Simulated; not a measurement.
According to LDA in a plane-wave PAW code, MoS$_{2}$ in the hexagonal phase (P6_3/mmc; Mo on 2c, S on 4f) relaxes to a = 3.122 Å, c = 12.078 Å. Mo has 6 nearest neighbours from 2.38 Å (trigonal prismatic); S has 3 nearest neighbours from 2.38 Å (trigonal pyramidal). Against the elements it lies at -1.02 eV/atom, with no fitted shifts.

It is gapped at this level: 0.71 eV (indirect). The valence maximum lies at Γ and the conduction minimum on the K–Γ line, 46 % of the way from K (6 equivalent valleys). The electron mass is 0.49, 0.49, 0.68 mₑ (principal values). The hole mass is 0.64, 0.64, 0.94 mₑ (principal values).

The relaxed-ion elastic constants in GPa are C11 = 243, C12 = 59.1, C13 = 11.3, C33 = 52.6, C44 = 20.3. The elastic constants imply a Debye temperature near 376 K. Perturbation theory gives ε∞ = 15.4 (xx = yy), 7.38 (zz). Letting the ions move raises it to ε0 = 15.6 (xx = yy), 7.46 (zz). Born charges are Mo -1.05, S +0.52 e. The phonon dispersion is stable (no imaginary branch). Without the LO–TO term the highest mode at Γ lies at 14.23 THz.

Measured, for comparison: gap (eV) 1.23 [bulk 2H; room temperature; as given in Carlos M. O. Bastos, Rafael Besse, Juarez L. F. Da Silva et al., Physical Review Materials (2019), arXiv:1903.08112] against 0.71 (no spin–orbit coupling); a (Å) 3.160 [room temperature; 300 K; as given in arXiv:1605.07067] against 3.122; c (Å) 12.294 [room temperature; 300 K; as given in arXiv:1605.07067] against 12.078. The calculation is for a static lattice.

The cell was relaxed with LDA under the symmetry of its start. The run is not spin-polarised. A crystal of weakly bound layers computed without a dispersion correction: the cell and the soft elastic constants depend strongly on that. The references are the lowest solids computed at this level, not always the standard phases. Spin–orbit coupling is left out wherever it is not named.

Potentials: the later of the program's two PAW sets.
